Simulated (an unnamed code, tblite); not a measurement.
# VF3: which spin state is lowest

Is the triplet the ground state of VF3? Other spin states are computed and compared level by level.

Computed with the unnamed code, Gaussian basis. Level: as each input shows.

Levels to be run: singlet, relaxed (GFN1-xTB, GFN2-xTB, PBE0-D4/def2-TZVP, PBE-D4/def2-TZVP, r2SCAN-D4/def2-TZVP, B2PLYP/def2-TZVP, r2SCAN0-D4/def2-TZVP, HSE06-D4/def2-TZVP, CAM-B3LYP-D4/def2-TZVP, ωB97X-V/def2-TZVP, LC-ωPBE(0.10)/def2-TZVP, LC-ωPBE(0.15)/def2-TZVP, LC-ωPBE(0.20)/def2-TZVP, LC-ωPBE(0.30)/def2-TZVP, HF/STO-3G, CCSD(T)/def2-TZVPP, MP2/def2-TZVP, RPA/def2-TZVP); the triplet's energies come from earlier runs.

### Step 1. The relaxed structure

The geometry is that of the triplet, from an earlier relaxation (r2SCAN-D4/def2-TZVP).

4 atoms, charge 0, spin multiplicity 3.

Atoms are counted from 1 here; the program's logs count them from 0.

Bond lengths: V1–F2 1.749 Å, V1–F3 1.749 Å, V1–F4 1.736 Å. Angles: F2–V1–F3 110.0°, F2–V1–F4 125.0°, F3–V1–F4 125.0°.

As a file:

```
V    -0.0349   -0.0580    0.0004
F     1.7096    0.0685    0.0141
F    -0.7494    1.5383   -0.0241
F    -0.9253   -1.5487    0.0097
```

Formally the metal is d2. No spin-orbit coupling is included.

### Step 2. Relaxing the singlet

Input file in.yaml:

```yaml
crystal:
  periodic: [false, false, false]
  atoms:
    - {symbol: V, position_ang: [-0.034865, -0.058041, 0.000359]}
    - {symbol: F, position_ang: [1.709624, 0.068476, 0.014098]}
    - {symbol: F, position_ang: [-0.749432, 1.538305, -0.024112]}
    - {symbol: F, position_ang: [-0.925327, -1.548741, 0.009665]}
basis:
  gaussian: {orbitals: def2-TZVP}
hamiltonian: {xc: r2scan, dispersion: d4}
scf: {lower_state_search: "off"}
output: {orbitals: {seedname: orbitals}}
relax: {f_tol: 0.02, max_steps: 100}
```

On the command line:

```sh
$ dft run in.yaml --threads 4 --pin off --events-out ev --progress --plain --max-ram 3916MiB
```

Log (excerpt; [...] marks lines left out):

```text
Functional definition: r2SCAN
  name "r2SCAN"
  cite "Furness, Kaplan, Ning, Perdew & Sun, J. Phys. Chem. Lett. 11, 8208 (2020) doi:10.1021/acs.jpclett.0c02405"
  cite "Furness, Kaplan, Ning, Perdew & Sun, J. Phys. Chem. Lett. 11, 9248 (2020) doi:10.1021/acs.jpclett.0c03077"
  parent r2scan
[...]
902 factors; their error is unknown
[...]
mean field -33841.62534981 eV, -1243.6567929280 hartree, gradient 4.5e-6 eV, S^2 0.000000; 0 other end points of the search recorded, 0 dependent functions left out
[...]
reference -33841.62536534 eV, -1243.6567934986 hartree; 25, 25 occupied and 113, 113 virtual orbitals, 902 factors
relax step   1: F+E_penalty+E_count = -33841.63769223 eV  Δ(F+E_penalty+E_count) = +0.000e0 eV  max|allowed force component| = 9.930e-1 eV/Å  Δτ_max = 0.0000 Å  (19 SCF iters, accepted)
[...]
relax step   3: F+E_penalty+E_count = -33841.71459560 eV  Δ(F+E_penalty+E_count) = -2.635e-2 eV  max|allowed force component| = 7.335e-2 eV/Å  Δτ_max = 0.0456 Å  (32 SCF iters, accepted)
[...]
relax step   4: F+E_penalty+E_count = -33841.71683263 eV  Δ(F+E_penalty+E_count) = -2.237e-3 eV  max|allowed force component| = 2.709e-3 eV/Å  Δτ_max = 0.0228 Å  (24 SCF iters, accepted)
Total energy: -33841.71684856 eV, -1243.6601554452 hartree
Atom 0 at    -0.000221    -0.000377    -0.000401 Å, force    -0.000031    -0.000030     0.001107 eV/Å
Atom 1 at     1.715953    -0.025053     0.015244 Å, force     0.002377    -0.001804    -0.000328 eV/Å
Atom 2 at    -0.834898     1.499239    -0.024387 Å, force    -0.002709     0.001220    -0.000406 eV/Å
Atom 3 at    -0.880833    -1.473810     0.009554 Å, force     0.000362     0.000614    -0.000373 eV/Å
Dipole moment:    -0.000256    -0.000433    -0.000327 e Å
Checks for a lower state left out: stability, starts, cluster_reference, orbital_swaps, neighbouring_geometries, increment
```

Run time: 4.7 s. Hardware: 4 threads of Intel Xeon Platinum 8488C, shared host.

Along the way:

| step | energy from step 1 (eV) | largest force component (eV/Å) |
| --- | --- | --- |
| 1 | 0.0000 | 0.9930 |
| 2 | -0.0505 | 0.4998 |
| 3 | -0.0769 | 0.0733 |
| 4 | -0.0791 | 0.0027 |

Distances of close pairs at the start and the end, largest changes first:

| bond | before (Å) | after (Å) | change (Å) |
| --- | --- | --- | --- |
| V1–F3 | 1.749 | 1.716 | -0.033 |
| V1–F2 | 1.749 | 1.716 | -0.033 |
| V1–F4 | 1.736 | 1.717 | -0.020 |

### Step 3. Singlet, first pass, PBE0-D4/def2-SVP

start.molden holds the orbitals of an earlier run on this state, given as this run's starting guess.

Input file in.yaml:

```yaml
crystal:
  periodic: [false, false, false]
  atoms:
    - {symbol: V, position_ang: [-0.000221, -0.000377, -0.000401]}
    - {symbol: F, position_ang: [1.715953, -0.025053, 0.015244]}
    - {symbol: F, position_ang: [-0.834898, 1.499239, -0.024387]}
    - {symbol: F, position_ang: [-0.880833, -1.473810, 0.009554]}
basis:
  gaussian: {orbitals: def2-SVP, initial_orbitals: start.molden}
hamiltonian: {xc: pbe0, dispersion: d4}
output: {orbitals: {seedname: orbitals}}
```

The command is unchanged.

Log (excerpt; [...] marks lines left out):

```text
Functional definition: PBE0
  name "PBE0"
  cite "Adamo & Barone, J. Chem. Phys. 110, 6158 (1999) doi:10.1063/1.478522"
  cite "Perdew, Burke & Ernzerhof, Phys. Rev. Lett. 77, 3865 (1996) doi:10.1103/PhysRevLett.77.3865"
  parent pbe
[...]
731 factors; integrals over basis functions are off by at most 1.2e-3 eV
[...]
mean field -33818.10992294 eV, -1242.7926169298 hartree, gradient 1.8e-5 eV, S^2 0.000000; 5 other end points of the search recorded, 0 dependent functions left out
reference -33818.10999994 eV, -1242.7926197595 hartree; 25, 25 occupied and 48, 48 virtual orbitals, 731 factors
Total energy: -33818.15627190 eV, -1242.7943202229 hartree
```

Wall time 1.2 s (4 threads of Intel Xeon Platinum 8488C, shared host).

From the report: HOMO -7.03 eV, LUMO -2.99 eV.

### Step 4. Singlet, GFN1-xTB

Tight binding, by tblite at 300 K electronic temperature and without a spin-polarisation term:

```python
tblite.interface.Calculator('GFN1-xTB', numbers, positions, charge=0, uhf=0).singlepoint()
```

Energy -459.1054 eV, HOMO -14.25 eV, LUMO -12.60 eV.

### Step 5. Singlet, GFN2-xTB

Tight binding, by tblite at 300 K electronic temperature and without a spin-polarisation term:

```python
tblite.interface.Calculator('GFN2-xTB', numbers, positions, charge=0, uhf=0).singlepoint()
```

Energy -443.1730 eV, HOMO -12.54 eV, LUMO -11.57 eV.

### Step 6. Singlet, PBE0-D4/def2-TZVP

in.yaml: that of step 3 with these lines changed.

```diff
@@ -8,4 +8,5 @@
 basis:
-  gaussian: {orbitals: def2-SVP, initial_orbitals: start.molden}
+  gaussian: {orbitals: def2-TZVP, initial_orbitals: start.molden}
 hamiltonian: {xc: pbe0, dispersion: d4}
+scf: {omitted_lower_state_checks: [starts]}
 output: {orbitals: {seedname: orbitals}}
```

Launched as before.

Log:

```text
Functional definition: PBE0
  name "PBE0"
  cite "Adamo & Barone, J. Chem. Phys. 110, 6158 (1999) doi:10.1063/1.478522"
  cite "Perdew, Burke & Ernzerhof, Phys. Rev. Lett. 77, 3865 (1996) doi:10.1103/PhysRevLett.77.3865"
  parent pbe
  parameter a = 0.25
  parameter kappa = 0.804
  parameter beta = 0.06672455060314922
  exchange = (1 - a)*pbe_x(kappa = kappa, mu = beta*pi^2/3) + a*exact_x
  correlation = pbe_c(beta = beta)
these checks for a lower state are left out or cut short: starts
975 factors; their error is unknown
mean field evaluation 1: about -33827.1916 eV, gradient 2.1e2 eV
mean field evaluation 2: about -33831.6599 eV, gradient 5.6e0 eV
mean field evaluation 4: about -33831.8973 eV, gradient 2.1e-1 eV
mean field evaluation 8: about -33831.8973 eV, gradient 8.2e-6 eV
mean field -33831.89733355 eV, -1243.2992949242 hartree, gradient 8.2e-6 eV, S^2 0.000000; 0 other end points of the search recorded, 0 dependent functions left out
reference -33831.89736734 eV, -1243.2992961661 hartree; 25, 25 occupied and 113, 113 virtual orbitals, 975 factors
Total energy: -33831.94363930 eV, -1243.3009966294 hartree
Checks for a lower state left out: starts
```

Run time: 1.1 s. Hardware: 4 threads of Intel Xeon Platinum 8488C, shared host.

HOMO -7.23 eV, LUMO -3.16 eV.

### Step 7. Singlet, PBE-D4/def2-TZVP

in.yaml: that of step 6 with these lines changed.

```diff
@@ -9,3 +9,3 @@
   gaussian: {orbitals: def2-TZVP, initial_orbitals: start.molden}
-hamiltonian: {xc: pbe0, dispersion: d4}
+hamiltonian: {xc: pbe, dispersion: d4}
 scf: {omitted_lower_state_checks: [starts]}
```

The command is unchanged.

Log:

```text
Functional definition: PBE
  name "PBE"
  cite "Perdew, Burke & Ernzerhof, Phys. Rev. Lett. 77, 3865 (1996) doi:10.1103/PhysRevLett.77.3865"
  parent pbe
  parameter kappa = 0.804
  parameter beta = 0.06672455060314922
  exchange = pbe_x(kappa = kappa, mu = beta*pi^2/3)
  correlation = pbe_c(beta = beta)
these checks for a lower state are left out or cut short: starts
902 factors; their error is unknown
mean field evaluation 1: about -33832.0261 eV, gradient 1.2e1 eV
mean field evaluation 2: about -33832.3196 eV, gradient 6.1e-1 eV
mean field evaluation 4: about -33832.3220 eV, gradient 7.6e-2 eV
mean field -33832.32198088 eV, -1243.3149004257 hartree, gradient 1.8e-5 eV, S^2 0.000000; 0 other end points of the search recorded, 0 dependent functions left out
reference -33832.32203629 eV, -1243.3149024622 hartree; 25, 25 occupied and 113, 113 virtual orbitals, 902 factors
Total energy: -33832.37735333 eV, -1243.3169353260 hartree
Checks for a lower state left out: starts
```

Wall time 0.5 s (4 threads of Intel Xeon Platinum 8488C, shared host).

Report: HOMO -5.14 eV, LUMO -4.75 eV.

### Step 8. Singlet, r2SCAN-D4/def2-TZVP

in.yaml: that of step 7 with these lines changed.

```diff
@@ -9,3 +9,3 @@
   gaussian: {orbitals: def2-TZVP, initial_orbitals: start.molden}
-hamiltonian: {xc: pbe, dispersion: d4}
+hamiltonian: {xc: r2scan, dispersion: d4}
 scf: {omitted_lower_state_checks: [starts]}
```

Launched as before.

Log:

```text
Functional definition: r2SCAN
  name "r2SCAN"
  cite "Furness, Kaplan, Ning, Perdew & Sun, J. Phys. Chem. Lett. 11, 8208 (2020) doi:10.1021/acs.jpclett.0c02405"
  cite "Furness, Kaplan, Ning, Perdew & Sun, J. Phys. Chem. Lett. 11, 9248 (2020) doi:10.1021/acs.jpclett.0c03077"
  parent r2scan
  parameter k0 = 0.174
  parameter k1 = 0.065
  parameter a1 = 4.9479
  exchange = r2scan_x(k0 = k0, k1 = k1, a1 = a1)
  correlation = r2scan_c
these checks for a lower state are left out or cut short: starts
902 factors; their error is unknown
mean field evaluation 1: about -33841.5952 eV, gradient 6.3e0 eV
mean field evaluation 2: about -33841.7050 eV, gradient 2.4e-1 eV
mean field evaluation 4: about -33841.7044 eV, gradient 1.3e-1 eV
mean field evaluation 8: about -33841.7044 eV, gradient 2.6e-5 eV
mean field -33841.70439566 eV, -1243.6596978093 hartree, gradient 2.6e-5 eV, S^2 0.000000; 0 other end points of the search recorded, 0 dependent functions left out
reference -33841.70441160 eV, -1243.6596983950 hartree; 25, 25 occupied and 113, 113 virtual orbitals, 902 factors
Total energy: -33841.71684815 eV, -1243.6601554299 hartree
Checks for a lower state left out: starts
```

It took 1 s on 4 threads of Intel Xeon Platinum 8488C, shared host.

HOMO -5.54 eV, LUMO -4.49 eV.

### Step 9. Singlet, B2PLYP/def2-TZVP

in.yaml: that of step 8 with these lines changed.

```diff
@@ -9,4 +9,3 @@
   gaussian: {orbitals: def2-TZVP, initial_orbitals: start.molden}
-hamiltonian: {xc: r2scan, dispersion: d4}
+hamiltonian: {xc: {name: B2PLYP}}
 scf: {omitted_lower_state_checks: [starts]}
-output: {orbitals: {seedname: orbitals}}
```

Same command.

Log (excerpt; [...] marks lines left out):

```text
Functional definition: B2PLYP
  name "B2PLYP"
  cite "Grimme, J. Chem. Phys. 124, 034108 (2006) doi:10.1063/1.2148954"
  cite "Becke, Phys. Rev. A 38, 3098 (1988) doi:10.1103/PhysRevA.38.3098"
  cite "Lee, Yang & Parr, Phys. Rev. B 37, 785 (1988) doi:10.1103/PhysRevB.37.785"
[...]
1013 factors; integrals over basis functions are off by at most 1.3e-3 eV
[...]
mean field -33825.85783093 eV, -1243.0773472969 hartree, gradient 3.2e-6 eV, S^2 0.000000; 0 other end points of the search recorded, 0 dependent functions left out; unrestricted orbitals would lower it
8 core orbitals not correlated: weight in the atoms' cores, before any rotation towards them, 1.000 or more for the frozen orbitals, at most 0.000 for the correlated occupied ones
reference -33825.85796455 eV, -1243.0773522074 hartree; 17, 17 occupied and 113, 113 virtual orbitals, 1013 factors
second order -38.46017101 eV of doubles, -0.00000000 eV of singles
Total energy: -33836.24221073 eV, -1243.4589662155 hartree
Checks for a lower state left out: starts
```

Run time: 1.4 s. Hardware: 4 threads of Intel Xeon Platinum 8488C, shared host.

 Doubts: restricted state is unstable towards broken spin symmetry.

### Step 10. Singlet, r2SCAN0-D4/def2-TZVP

in.yaml: that of step 9 with these lines changed.

```diff
@@ -9,3 +9,4 @@
   gaussian: {orbitals: def2-TZVP, initial_orbitals: start.molden}
-hamiltonian: {xc: {name: B2PLYP}}
+hamiltonian: {xc: {name: r2SCAN0}, dispersion: d4}
 scf: {omitted_lower_state_checks: [starts]}
+output: {orbitals: {seedname: orbitals}}
```

Same command.

Log (excerpt; [...] marks lines left out):

```text
Functional definition: r2SCAN0
  name "r2SCAN0"
  cite "Bursch, Neugebauer, Ehlert & Grimme, J. Chem. Phys. 156, 134105 (2022) doi:10.1063/5.0086040"
  cite "Furness, Kaplan, Ning, Perdew & Sun, J. Phys. Chem. Lett. 11, 8208 (2020) doi:10.1021/acs.jpclett.0c02405"
  cite "Furness, Kaplan, Ning, Perdew & Sun, J. Phys. Chem. Lett. 11, 9248 (2020) doi:10.1021/acs.jpclett.0c03077"
  parent r2scan
[...]
975 factors; their error is unknown
[...]
mean field -33839.14917797 eV, -1243.5657952913 hartree, gradient 1.6e-5 eV, S^2 0.000000; 0 other end points of the search recorded, 0 dependent functions left out
reference -33839.14918855 eV, -1243.5657956801 hartree; 25, 25 occupied and 113, 113 virtual orbitals, 975 factors
Total energy: -33839.16405021 eV, -1243.5663418361 hartree
Checks for a lower state left out: starts
```

Run time: 1.4 s. Hardware: 4 threads of Intel Xeon Platinum 8488C, shared host.

HOMO -7.55 eV, LUMO -3.00 eV.

### Step 11. Singlet, HSE06-D4/def2-TZVP

in.yaml: that of step 10 with these lines changed.

```diff
@@ -9,3 +9,3 @@
   gaussian: {orbitals: def2-TZVP, initial_orbitals: start.molden}
-hamiltonian: {xc: {name: r2SCAN0}, dispersion: d4}
+hamiltonian: {xc: hse06, dispersion: d4}
 scf: {omitted_lower_state_checks: [starts]}
```

Same command.

Log (excerpt; [...] marks lines left out):

```text
Functional definition: HSE06
  name "HSE06"
  cite "Heyd, Scuseria & Ernzerhof, J. Chem. Phys. 118, 8207 (2003) doi:10.1063/1.1564060"
  cite "Krukau, Vydrov, Izmaylov & Scuseria, J. Chem. Phys. 125, 224106 (2006) doi:10.1063/1.2404663"
  cite "Heyd & Scuseria, J. Chem. Phys. 120, 7274 (2004) doi:10.1063/1.1668634"
  cite "Ernzerhof & Perdew, J. Chem. Phys. 109, 3313 (1998) doi:10.1063/1.476928"
  cite "Perdew, Burke & Ernzerhof, Phys. Rev. Lett. 77, 3865 (1996) doi:10.1103/PhysRevLett.77.3865"
  parent pbe
[...]
  # The whole range is PBE's own exchange, as in plane waves. The composition of these papers is wPBEh.
[...]
975 factors; their error is unknown
61 factors; integrals over basis functions are off by at most 1.8e-6 eV
[...]
mean field -33831.35740066 eV, -1243.2794527567 hartree, gradient 2.6e-5 eV, S^2 0.000000; 0 other end points of the search recorded, 0 dependent functions left out
reference -33831.35744565 eV, -1243.2794544101 hartree; 25, 25 occupied and 113, 113 virtual orbitals, 975 factors
Total energy: -33831.40066929 eV, -1243.2810428494 hartree
Checks for a lower state left out: starts
```

Wall time 0.95 s (4 threads of Intel Xeon Platinum 8488C, shared host).

HOMO -6.80 eV, LUMO -3.55 eV.

### Step 12. Singlet, CAM-B3LYP-D4/def2-TZVP

in.yaml: that of step 11 with these lines changed.

```diff
@@ -9,3 +9,3 @@
   gaussian: {orbitals: def2-TZVP, initial_orbitals: start.molden}
-hamiltonian: {xc: hse06, dispersion: d4}
+hamiltonian: {xc: {name: CAM-B3LYP}, dispersion: d4}
 scf: {omitted_lower_state_checks: [starts]}
```

The command is unchanged.

Log (excerpt; [...] marks lines left out):

```text
Functional definition: CAM-B3LYP
  name "CAM-B3LYP"
  cite "Yanai, Tew & Handy, Chem. Phys. Lett. 393, 51 (2004) doi:10.1016/j.cplett.2004.06.011"
  cite "Iikura, Tsuneda, Yanai & Hirao, J. Chem. Phys. 115, 3540 (2001) doi:10.1063/1.1383587"
  cite "Becke, Phys. Rev. A 38, 3098 (1988) doi:10.1103/PhysRevA.38.3098"
  cite "Lee, Yang & Parr, Phys. Rev. B 37, 785 (1988) doi:10.1103/PhysRevB.37.785"
  cite "Vosko, Wilk & Nusair, Can. J. Phys. 58, 1200 (1980) doi:10.1139/p80-159"
[...]
  # Exact exchange under (alpha + beta erf(omega r))/r, Becke's under what is left of 1/r.
[...]
930 factors; their error is unknown
174 factors; integrals over basis functions are off by at most 8.3e-5 eV
[...]
mean field -33844.93931248 eV, -1243.7785788097 hartree, gradient 3.9e-5 eV, S^2 0.000000; 0 other end points of the search recorded, 0 dependent functions left out
reference -33844.93942282 eV, -1243.7785828648 hartree; 25, 25 occupied and 113, 113 virtual orbitals, 930 factors
Total energy: -33844.98644557 eV, -1243.7803109189 hartree
Checks for a lower state left out: starts
```

Run time: 1.5 s. Hardware: 4 threads of Intel Xeon Platinum 8488C, shared host.

HOMO -8.93 eV, LUMO -1.90 eV.

### Step 13. Singlet, ωB97X-V/def2-TZVP

in.yaml: that of step 12 with these lines changed.

```diff
@@ -9,3 +9,3 @@
   gaussian: {orbitals: def2-TZVP, initial_orbitals: start.molden}
-hamiltonian: {xc: {name: CAM-B3LYP}, dispersion: d4}
+hamiltonian: {xc: {name: wB97X-V}}
 scf: {omitted_lower_state_checks: [starts]}
```

Same command.

Log (excerpt; [...] marks lines left out):

```text
Functional definition: wB97X-V
  name "wB97X-V"
  cite "Mardirossian & Head-Gordon, Phys. Chem. Chem. Phys. 16, 9904 (2014) doi:10.1039/C3CP54374A"
  cite "Becke, J. Chem. Phys. 107, 8554 (1997) doi:10.1063/1.475007"
  cite "Vydrov & Van Voorhis, J. Chem. Phys. 133, 244103 (2010) doi:10.1063/1.3521275"
[...]
      + integral(e_c_pw_opposite_spin*poly(b97_u_opposite, cos0, cos1)) + vv10(b, c)
[...]
930 factors; their error is unknown
156 factors; integrals over basis functions are off by at most 1.1e-4 eV
[...]
mean field -33839.07761753 eV, -1243.5631654938 hartree, gradient 2.2e-5 eV, S^2 0.000000; 0 other end points of the search recorded, 0 dependent functions left out
reference -33839.07761543 eV, -1243.5631654166 hartree; 25, 25 occupied and 113, 113 virtual orbitals, 930 factors
Total energy: -33839.07761543 eV, -1243.5631654166 hartree
Checks for a lower state left out: starts
```

Wall time 4 s (4 threads of Intel Xeon Platinum 8488C, shared host).

Report: HOMO -9.91 eV, LUMO -0.59 eV.

### Step 14. Singlet, LC-ωPBE(0.10)/def2-TZVP

in.yaml: that of step 13 with these lines changed.

```diff
@@ -9,3 +9,3 @@
   gaussian: {orbitals: def2-TZVP, initial_orbitals: start.molden}
-hamiltonian: {xc: {name: wB97X-V}}
+hamiltonian: {xc: {name: LC-wPBE, parameters: {omega: 0.1/bohr}}}
 scf: {omitted_lower_state_checks: [starts]}
```

Launched as before.

Log (excerpt; [...] marks lines left out):

```text
Functional definition: LC-wPBE
  name "LC-wPBE"
  cite "Vydrov & Scuseria, J. Chem. Phys. 125, 234109 (2006) doi:10.1063/1.2409292"
  cite "Heyd & Scuseria, J. Chem. Phys. 120, 7274 (2004) doi:10.1063/1.1668634"
  cite "Ernzerhof & Perdew, J. Chem. Phys. 109, 3313 (1998) doi:10.1063/1.476928"
  cite "Perdew, Burke & Ernzerhof, Phys. Rev. Lett. 77, 3865 (1996) doi:10.1103/PhysRevLett.77.3865"
  parent pbe
[...]
  with omega = 0.1/bohr from the input
[...]
902 factors; their error is unknown
57 factors; integrals over basis functions are off by at most 8.2e-7 eV
[...]
mean field -33834.44864666 eV, -1243.3930539517 hartree, gradient 3.3e-5 eV, S^2 0.000000; 0 other end points of the search recorded, 0 dependent functions left out
reference -33834.44864682 eV, -1243.3930539576 hartree; 25, 25 occupied and 113, 113 virtual orbitals, 902 factors
Total energy: -33834.44864682 eV, -1243.3930539576 hartree
Checks for a lower state left out: starts
```

Wall time 0.75 s (4 threads of Intel Xeon Platinum 8488C, shared host).

HOMO -6.68 eV, LUMO -3.33 eV.

### Step 15. Singlet, LC-ωPBE(0.15)/def2-TZVP

in.yaml: that of step 14 with these lines changed.

```diff
@@ -9,3 +9,3 @@
   gaussian: {orbitals: def2-TZVP, initial_orbitals: start.molden}
-hamiltonian: {xc: {name: LC-wPBE, parameters: {omega: 0.1/bohr}}}
+hamiltonian: {xc: {name: LC-wPBE, parameters: {omega: 0.15/bohr}}}
 scf: {omitted_lower_state_checks: [starts]}
```

The command is unchanged.

Log (excerpt; [...] marks lines left out):

```text
Functional definition: LC-wPBE
  name "LC-wPBE"
  cite "Vydrov & Scuseria, J. Chem. Phys. 125, 234109 (2006) doi:10.1063/1.2409292"
  cite "Heyd & Scuseria, J. Chem. Phys. 120, 7274 (2004) doi:10.1063/1.1668634"
  cite "Ernzerhof & Perdew, J. Chem. Phys. 109, 3313 (1998) doi:10.1063/1.476928"
  cite "Perdew, Burke & Ernzerhof, Phys. Rev. Lett. 77, 3865 (1996) doi:10.1103/PhysRevLett.77.3865"
  parent pbe
[...]
  with omega = 0.15/bohr from the input
[...]
902 factors; their error is unknown
85 factors; integrals over basis functions are off by at most 3.7e-6 eV
[...]
mean field -33834.64577215 eV, -1243.4002981798 hartree, gradient 3.5e-5 eV, S^2 0.000000; 0 other end points of the search recorded, 0 dependent functions left out
reference -33834.64577221 eV, -1243.4002981821 hartree; 25, 25 occupied and 113, 113 virtual orbitals, 902 factors
Total energy: -33834.64577221 eV, -1243.4002981821 hartree
Checks for a lower state left out: starts
```

It took 0.8 s on 4 threads of Intel Xeon Platinum 8488C, shared host.

HOMO -7.37 eV, LUMO -2.68 eV.

### Step 16. Singlet, LC-ωPBE(0.20)/def2-TZVP

in.yaml: that of step 15 with these lines changed.

```diff
@@ -9,3 +9,3 @@
   gaussian: {orbitals: def2-TZVP, initial_orbitals: start.molden}
-hamiltonian: {xc: {name: LC-wPBE, parameters: {omega: 0.15/bohr}}}
+hamiltonian: {xc: {name: LC-wPBE, parameters: {omega: 0.2/bohr}}}
 scf: {omitted_lower_state_checks: [starts]}
```

The command is unchanged.

Log (excerpt; [...] marks lines left out):

```text
Functional definition: LC-wPBE
  name "LC-wPBE"
  cite "Vydrov & Scuseria, J. Chem. Phys. 125, 234109 (2006) doi:10.1063/1.2409292"
  cite "Heyd & Scuseria, J. Chem. Phys. 120, 7274 (2004) doi:10.1063/1.1668634"
  cite "Ernzerhof & Perdew, J. Chem. Phys. 109, 3313 (1998) doi:10.1063/1.476928"
  cite "Perdew, Burke & Ernzerhof, Phys. Rev. Lett. 77, 3865 (1996) doi:10.1103/PhysRevLett.77.3865"
  parent pbe
[...]
  with omega = 0.2/bohr from the input
[...]
902 factors; their error is unknown
110 factors; integrals over basis functions are off by at most 5.2e-5 eV
[...]
mean field -33834.88268621 eV, -1243.4090046109 hartree, gradient 7.1e-5 eV, S^2 0.000000; 0 other end points of the search recorded, 0 dependent functions left out
reference -33834.88268624 eV, -1243.4090046121 hartree; 25, 25 occupied and 113, 113 virtual orbitals, 902 factors
Total energy: -33834.88268624 eV, -1243.4090046121 hartree
Checks for a lower state left out: starts
```

It took 1.2 s on 4 threads of Intel Xeon Platinum 8488C, shared host.

From the report: HOMO -8.00 eV, LUMO -2.11 eV.

(Continued in part 2 of 2.)
